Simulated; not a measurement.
With PBE+D3(BJ) in a plane-wave PAW code, MoS$_{2}$ in the hexagonal phase (P6_3/mmc; Mo on 2c, S on 4f) relaxes to a = 3.149 Å, c = 12.087 Å. Mo has 6 nearest neighbours from 2.40 Å (trigonal prismatic); S has 3 nearest neighbours from 2.40 Å (trigonal pyramidal). Against the elements it lies at -0.93 eV/atom, with no fitted shifts.

It is gapped at this level: 0.77 eV (indirect). The valence maximum lies at Γ and the conduction minimum on the K–Γ line, 46 % of the way from K (6 equivalent valleys). The screened hybrid HSE06 puts the gap at 1.31 eV. Gap from PBE+D3(BJ) with spin–orbit coupling: 0.76 eV. The electron mass is 0.53, 0.53, 0.72 mₑ (principal values). The hole mass is 0.61, 0.61, 1.0 mₑ (principal values).

The bulk modulus is 46.3 GPa. The relaxed-ion elastic constants in GPa are C11 = 231, C12 = 55.1, C13 = 10.6, C33 = 62.7, C44 = 20.7. The elastic constants imply a Debye temperature near 378 K. Perturbation theory gives ε∞ = 15.6 (xx = yy), 7.16 (zz). Letting the ions move raises it to ε0 = 15.7 (xx = yy), 7.22 (zz). Born charges are Mo -0.93, S +0.46 e. The phonon dispersion is stable (no imaginary branch). Without the LO–TO term the highest mode at Γ lies at 469 cm⁻¹. Bader charges are Mo +1.22, S -0.61 e.

Measured, for comparison: gap (eV) 1.23 [bulk 2H; room temperature; as given in Carlos M. O. Bastos, Rafael Besse, Juarez L. F. Da Silva et al., Physical Review Materials (2019), arXiv:1903.08112] against 0.77 (0.76 with spin–orbit coupling); HSE06 1.31; a (Å) 3.160 [room temperature; 300 K; as given in arXiv:1605.07067] against 3.149; c (Å) 12.294 [room temperature; 300 K; as given in arXiv:1605.07067] against 12.087. The calculation is for a static lattice.

Symmetry was held in the PBE+D3(BJ) relaxation. No spin polarisation was allowed. The references are the lowest solids computed at this level, not always the standard phases. Scalar-relativistic: spin–orbit coupling is off unless named, which matters more the heavier the elements.

Potentials: the later of the program's two PAW sets.
